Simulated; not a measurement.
# SiS2 (triplet): relaxing a cheap start

Aim: relax a generated start of SiS2 (triplet) and see which bonds hold.

The runs use an electronic-structure code, Gaussian basis; UKS PBE0/def2-TZVP.

## 1. Starting geometry

3 atoms, charge 0, spin multiplicity 3.

Atoms are counted from 1 here; the program's logs count them from 0.

Bond lengths: S1–Si2 2.061 Å, Si2–S3 2.061 Å. Angles: S1–Si2–S3 118.2°.

The start was built by rule and, where that kept it together, relaxed with GFN2-xTB. Sticks and bond lists go by distance. 

## 2. The run

The input, in.yaml:

```yaml
crystal:
  periodic: [false, false, false]
  atoms:
    - {symbol: S, position_ang: [-1.767874, -0.325023, -0.003196]}
    - {symbol: Si, position_ang: [-0.001160, 0.735798, 0.006148]}
    - {symbol: S, position_ang: [1.768890, -0.319457, -0.002189]}
basis:
  gaussian: {orbitals: def2-TZVP}
magnetization: {spin_polarized: true, initial_magnetization: 2}
hamiltonian: {xc: pbe0}
relax: {f_tol: 0.004, max_steps: 80}
```

Run with:

```
dft run in.yaml --threads 1 --pin off --events-out ev --progress --plain --max-ram 2176MiB
```

Standard output:

```text
Functional definition: PBE0
  name "PBE0"
  cite "Adamo & Barone, J. Chem. Phys. 110, 6158 (1999) doi:10.1063/1.478522"
  cite "Perdew, Burke & Ernzerhof, Phys. Rev. Lett. 77, 3865 (1996) doi:10.1103/PhysRevLett.77.3865"
  parent pbe
  parameter a = 0.25
  parameter kappa = 0.804
  parameter beta = 0.06672455060314922
  exchange = (1 - a)*pbe_x(kappa = kappa, mu = beta*pi^2/3) + a*exact_x
  correlation = pbe_c(beta = beta)
810 factors; their error is unknown
mean field evaluation 1: about -29536.7374 eV, gradient 1.1e1 eV
mean field evaluation 2: about -29536.5286 eV, gradient 1.4e1 eV
mean field evaluation 4: about -29537.6256 eV, gradient 1.0e0 eV
mean field evaluation 8: about -29537.6350 eV, gradient 4.7e-2 eV
mean field evaluation 16: about -29537.7173 eV, gradient 1.0e-4 eV
mean field evaluation 32: about -29537.5824 eV, gradient 1.7e0 eV
mean field -29537.71728475 eV, -1085.4910888308 hartree, gradient 1.3e-5 eV, S^2 2.013934; 3 other end points of the search recorded, 0 dependent functions left out
the calculation of the forces begins
reference -29537.71730631 eV, -1085.4910896230 hartree; 24, 22 occupied and 87, 89 virtual orbitals, 810 factors
relax step   1: F+E_penalty+E_count = -29537.71728475 eV  Δ(F+E_penalty+E_count) = +0.000e0 eV  max|allowed force component| = 9.047e-1 eV/Å  Δτ_max = 0.0000 Å  (92 SCF iters, accepted)
these checks for a lower state are left out or cut short: starts, cluster_reference, orbital_swaps, neighbouring_geometries, increment
810 factors; their error is unknown
mean field -29537.80370416 eV, -1085.4942646855 hartree, gradient 8.3e-6 eV, S^2 2.013097; 0 other end points of the search recorded, 0 dependent functions left out
the calculation of the forces begins
reference -29537.80372562 eV, -1085.4942654740 hartree; 24, 22 occupied and 87, 89 virtual orbitals, 810 factors
relax step   2: F+E_penalty+E_count = -29537.80370416 eV  Δ(F+E_penalty+E_count) = -8.642e-2 eV  max|allowed force component| = 3.980e-2 eV/Å  Δτ_max = 0.1289 Å  (47 SCF iters, accepted)
these checks for a lower state are left out or cut short: starts, cluster_reference, orbital_swaps, neighbouring_geometries, increment
810 factors; their error is unknown
mean field -29537.80406429 eV, -1085.4942779198 hartree, gradient 7.9e-6 eV, S^2 2.013075; 0 other end points of the search recorded, 0 dependent functions left out
the calculation of the forces begins
reference -29537.80408572 eV, -1085.4942787074 hartree; 24, 22 occupied and 87, 89 virtual orbitals, 810 factors
relax step   3: F+E_penalty+E_count = -29537.80406429 eV  Δ(F+E_penalty+E_count) = -3.601e-4 eV  max|allowed force component| = 1.021e-2 eV/Å  Δτ_max = 0.0105 Å  (42 SCF iters, accepted)
these checks for a lower state are left out or cut short: starts, cluster_reference, orbital_swaps, neighbouring_geometries, increment
810 factors; their error is unknown
mean field -29537.80406937 eV, -1085.4942781068 hartree, gradient 1.6e-5 eV, S^2 2.013082; 0 other end points of the search recorded, 0 dependent functions left out
the calculation of the forces begins
reference -29537.80409080 eV, -1085.4942788944 hartree; 24, 22 occupied and 87, 89 virtual orbitals, 810 factors
relax step   4: F+E_penalty+E_count = -29537.80406937 eV  Δ(F+E_penalty+E_count) = -5.087e-6 eV  max|allowed force component| = 9.359e-4 eV/Å  Δτ_max = 0.0006 Å  (32 SCF iters, accepted)
810 factors; their error is unknown
mean field evaluation 64: about -29537.7137 eV, gradient 1.1e0 eV
mean field -29537.80406937 eV, -1085.4942781068 hartree, gradient 1.6e-5 eV, S^2 2.013082; 2 other end points of the search recorded, 0 dependent functions left out
the calculation of the forces begins
reference -29537.80409080 eV, -1085.4942788944 hartree; 24, 22 occupied and 87, 89 virtual orbitals, 810 factors
Total energy: -29537.80409080 eV, -1085.4942788944 hartree
Atom 0 at    -1.635331    -0.366035    -0.003503 Å, force    -0.000499    -0.000469    -0.000004 eV/Å
Atom 1 at    -0.001290     0.818238     0.006837 Å, force    -0.000001     0.000936     0.000008 eV/Å
Atom 2 at     1.636477    -0.360886    -0.002571 Å, force     0.000500    -0.000467    -0.000004 eV/Å
Dipole moment:    -0.000395     0.250415     0.002092 e Å
```

Run time: 31 s. Hardware: 1 thread of Arm Neoverse V1, shared host; peak memory 0.26 GiB.

Along the way:

| step | energy from step 1 (eV) | largest force component (eV/Å) |
| --- | --- | --- |
| 1 | 0.0000 | 0.9047 |
| 2 | -0.0864 | 0.0398 |
| 3 | -0.0868 | 0.0102 |
| 4 | -0.0868 | 0.0009 |

Distances of close pairs at the start and the end, largest changes first:

| bond | before (Å) | after (Å) | change (Å) |
| --- | --- | --- | --- |
| S1–Si2 | 2.061 | 2.018 | -0.043 |
| Si2–S3 | 2.061 | 2.018 | -0.043 |

Mulliken charges at the end point, from the report:

| atom | value (e) |
| --- | --- |
| S1 | -0.17 |
| Si2 | 0.34 |
| S3 | -0.17 |

At the end: Bond lengths: S1–Si2 2.018 Å, Si2–S3 2.018 Å. Angles: S1–Si2–S3 108.3°.

## 3. Summary of results

| quantity | value |
| --- | --- |
| steps | 4 |
| energy gained | 0.087 eV |
| shift from the start (rms) | 0.123 Å |
| total energy | -29537.8041 eV |
| dipole moment | 1.20 D |
| ⟨S²⟩ | 2.013 |

In words: The bonds of the start are those of the end. S1–Si2 went from 2.061 to 2.018 Å. No vibrations were run, so this is a stationary point, not a proven minimum, and this spin need not be the ground state's.
